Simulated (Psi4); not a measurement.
# C2H4O (acetaldehyde) at wB97X/def2-SVPD

What is the vertical electron affinity of C2H4O (acetaldehyde) at wB97X/def2-SVPD? 

The calculation is run with Psi4 1.11.

2 further runs of the same task are left out: 2 set aside as unsound or not needed.

**Experimental background.**

From NIST CCCBDB, for the gas: dipole moment 2.69 D.

The runs below are set against these values where they give the same quantity.

## (1) The system as given

C2H4O has 7 atoms, charge 0, and is taken as a singlet. As SMILES, `CC=O`. The shape is that of a PBE0-D4/def2-TZVP optimisation.

Bond lengths: C1–C2 1.494 Å, C2–O3 1.200 Å, C1–H4 1.095 Å, C1–H5 1.089 Å, C1–H6 1.095 Å, C2–H7 1.113 Å. Angles: C1–C2–O3 124.8°, C1–C2–H7 115.0°, O3–C2–H7 120.2°, C2–C1–H4 109.4°, C2–C1–H5 110.9°, C2–C1–H6 109.4°, H4–C1–H5 110.2°, H4–C1–H6 106.5°, H5–C1–H6 110.2°.

## (2) A single-point energy at wB97X/def2-SVPD

Contents of input.in:

```
memory 2.2 GB

molecule system {
  0 1
  C
  C 1 1.494248
  O 2 1.199862 1 124.75083
  H 1 1.094641 2 109.40858 3 121.81786
  H 1 1.089023 4 110.221 2 122.25483
  H 1 1.094632 5 110.22213 4 -117.31307
  H 2 1.112725 3 120.2211 1 -179.99904
  symmetry c1
}

set {
  puream true
  e_convergence 1e-09
  d_convergence 1e-08
  scf_type pk
  dft_radial_points 99
  dft_spherical_points 590
}

E, wfn = energy('wb97x/def2-SVPD', return_wfn=True)
oeprop(wfn, 'MULLIKEN_CHARGES', 'WIBERG_LOWDIN_INDICES', 'MAYER_INDICES')
```

Run with:

```console
$ psi4 -i input.in -o input.out -n 1
```

input.out, shortened:

```text
[...]
  Running in c1 symmetry.
[...]
  Nuclear repulsion =   69.998185879782767
[...]
  Multiplicity = 1
[...]
  Nalpha       = 12
  Nbeta        = 12
[...]
    Number of basis functions: 95
[...]
   @RKS iter   1:  -153.53502214025974   -4.83770e-01   6.06961e-03 ADIIS/DIIS
[...]
   @RKS iter  11:  -153.68441550280539   -1.13687e-11   5.30329e-09 DIIS
[...]
    Orbital Energies [Eh]
    ---------------------
    Doubly Occupied:
       1A    -19.216117     2A    -10.372513     3A    -10.286601
       4A     -1.176680     5A     -0.885091     6A     -0.700861
       7A     -0.601811     8A     -0.565667     9A     -0.556809
      10A     -0.511561    11A     -0.480282    12A     -0.369653
[...]
  @RKS Final Energy:  -153.68441550280539
   => Energetics <=
    Nuclear Repulsion Energy =             69.9981858797827670
    One-Electron Energy =                -346.3003817218755103
    Two-Electron Energy =                 137.1182658037159854
    DFT Exchange-Correlation Energy =     -14.5004854644286691
    Empirical Dispersion Energy =           0.0000000000000000
    VV10 Nonlocal Energy =                  0.0000000000000000
    Total Energy =                       -153.6844155028053933
[...]
 Multipole Moments:
 ------------------------------------------------------------------------------------
     Multipole            Electronic (a.u.)      Nuclear  (a.u.)        Total (a.u.)
 ------------------------------------------------------------------------------------
 L = 1.  Multiply by 2.5417464519 to convert [e a0] to [Debye]
 Dipole X            :         -0.0000091            0.0000083           -0.0000008
 Dipole Y            :         -1.4213490            2.2596124            0.8382634
 Dipole Z            :          2.9478541           -3.7676979           -0.8198438
 Magnitude           :                                                    1.1725312
[...]
  Mulliken Charges: (a.u.)
   Center  Symbol    Alpha    Beta     Spin     Total
       1     C     2.82536  2.82536  0.00000  0.34929
       2     C     2.97077  2.97077  0.00000  0.05846
       3     O     4.13453  4.13453  0.00000 -0.26907
       4     H     0.47727  0.47727  0.00000  0.04547
       5     H     0.52718  0.52718  0.00000 -0.05435
       6     H     0.47727  0.47727  0.00000  0.04545
       7     H     0.58762  0.58762  0.00000 -0.17525
   Total alpha = 12.00000, Total beta = 12.00000, Total charge =  0.00000
  Mayer Bond Indices:
[...]
```

Wall time 35 s (1 thread of AMD EPYC 7R43 (Zen 3), shared host); peak memory 0.96 GiB.

## (3) The doublet anion: energy and forces at U-wB97X/def2-SVPD

Contents of c2h4o.xyz:

```xyz
7
C2H4O
C     -0.499870     0.318980    -0.256180
C      0.667960    -0.423170     0.307880
O      1.559240    -0.892950    -0.343730
H     -1.426940    -0.181110     0.041630
H     -0.436060     0.378160    -1.341720
H     -0.535360     1.324010     0.176110
H      0.671030    -0.523920     1.416030
```

Contents of run.py:

```python
import psi4

psi4.set_memory(2200000000)
psi4.set_num_threads(1)
psi4.core.set_output_file('run.log', False)

with open('c2h4o.xyz') as f:
    atoms = ''.join(f.readlines()[2:])
mol = psi4.geometry('-1 2\n' + atoms + 'symmetry c1')

psi4.set_options({
    'reference': 'uks',
    'puream': True,
    'e_convergence': 1e-09,
    'd_convergence': 1e-08,
    'scf_type': 'pk',
    'dft_radial_points': 99,
    'dft_spherical_points': 590,
    'maxiter': 100,
})

e, wfn = psi4.gradient('wb97x/def2-SVPD', return_wfn=True)
psi4.oeprop(wfn, 'LOWDIN_CHARGES', 'WIBERG_LOWDIN_INDICES', 'QUADRUPOLE')
print('gradient / Eh bohr^-1')
print(e.np.round(6))
print(f'energy = {wfn.energy():.10f} Eh')
```

Run with:

```console
$ python run.py
```

run.log, shortened:

```text
[...]
  Running in c1 symmetry.
[...]
  Nuclear repulsion =   69.998184062907569
[...]
  Multiplicity = 2
[...]
  Nalpha       = 13
  Nbeta        = 12
[...]
    Number of basis functions: 95
[...]
   @UKS iter   1:  -153.32522454206222   -2.73973e-01   8.01436e-03 DIIS/ADIIS
[...]
   @UKS iter  15:  -153.62402117563508   -1.74509e-11   5.47048e-09 DIIS
[...]
   @S^2 Observed:                7.548700925E-01
[...]
    Orbital Energies [Eh]
    ---------------------
    Alpha Occupied:
       1A    -18.900549     2A    -10.059140     3A    -10.033359
       4A     -0.880045     5A     -0.639667     6A     -0.437769
       7A     -0.343120     8A     -0.329377     9A     -0.289743
      10A     -0.259447    11A     -0.229456    12A     -0.092177
      13A      0.059699
    Alpha Virtual:
      14A      0.257567    15A      0.286858    16A      0.330118
      17A      0.333356    18A      0.353856    19A      0.369462
      20A      0.371777    21A      0.376893    22A      0.407439
      23A      0.435603    24A      0.447959    25A      0.472367
[...]
  @UKS Final Energy:  -153.62402117563508
   => Energetics <=
    Nuclear Repulsion Energy =             69.9981840629075691
    One-Electron Energy =                -352.7907458565332490
    Two-Electron Energy =                 143.8124438455944016
    DFT Exchange-Correlation Energy =     -14.6439032276037917
    Empirical Dispersion Energy =           0.0000000000000000
    VV10 Nonlocal Energy =                  0.0000000000000000
    Total Energy =                       -153.6240211756350789
[...]
  -Total Gradient:
     Atom            X                  Y                   Z
    ------   -----------------  -----------------  -----------------
       1       -0.002131217231     0.002350936915    -0.012136404893
       2        0.090706427675    -0.046716130210    -0.078573575862
       3       -0.114577800733     0.059981691433     0.088376861963
       4        0.015761702904     0.001487479642     0.002899492146
       5       -0.000149733968    -0.000657009958     0.008335452406
       6        0.006100468566    -0.014828828715     0.001440960040
       7        0.004326237235    -0.001637717636    -0.010362848216
[...]
```

On the terminal:

```text
gradient / Eh bohr^-1
[[-0.002131  0.002351 -0.012136]
 [ 0.090706 -0.046716 -0.078574]
 [-0.114578  0.059982  0.088377]
 [ 0.015762  0.001487  0.002899]
 [-0.00015  -0.000657  0.008335]
 [ 0.0061   -0.014829  0.001441]
 [ 0.004326 -0.001638 -0.010363]]
energy = -153.6240211756 Eh
```

It took 83 s on 1 thread of AMD EPYC 7R43 (Zen 3), shared host; peak memory 0.97 GiB.

## (4) Summary of results

At wB97X/def2-SVPD:

| quantity | value |
| --- | --- |
| singlet C2H4O: total energy | -153.68442 Eh |
| singlet C2H4O: dipole moment | 2.98 D |
| singlet C2H4O: HOMO energy | -10.06 eV |
| singlet C2H4O: LUMO energy | 1.62 eV |
| singlet C2H4O: HOMO–LUMO gap | 11.68 eV |
| doublet anion: total energy | -153.62402 Eh |
| doublet anion: HOMO energy (highest over α and β) | 1.62 eV |
| doublet anion: LUMO energy (lowest over α and β) | 6.98 eV |
| doublet anion: ⟨S²⟩ | 0.755 |
| doublet anion: largest force on an atom | 8.055 eV/Å |
| vertical electron affinity (to the doublet anion) | -1.643 eV |

What this shows: The anion lies 1.64 eV (38 kcal/mol) above the neutral: the electron isn't bound at this level, and such a value depends on the basis. Mulliken charges (singlet C2H4O) run from -0.27 on O3 to +0.35 on C1; in a basis this large or diffuse they mean little. At wB97X/def2-SVPD: Experiment gives 2.69 D for the dipole moment (NIST CCCBDB), so the computed value is 0.29 D (11 %) too high. The HOMO (doublet anion) lies at positive energy, 1.62 eV; only total energies tell whether the electron is bound.
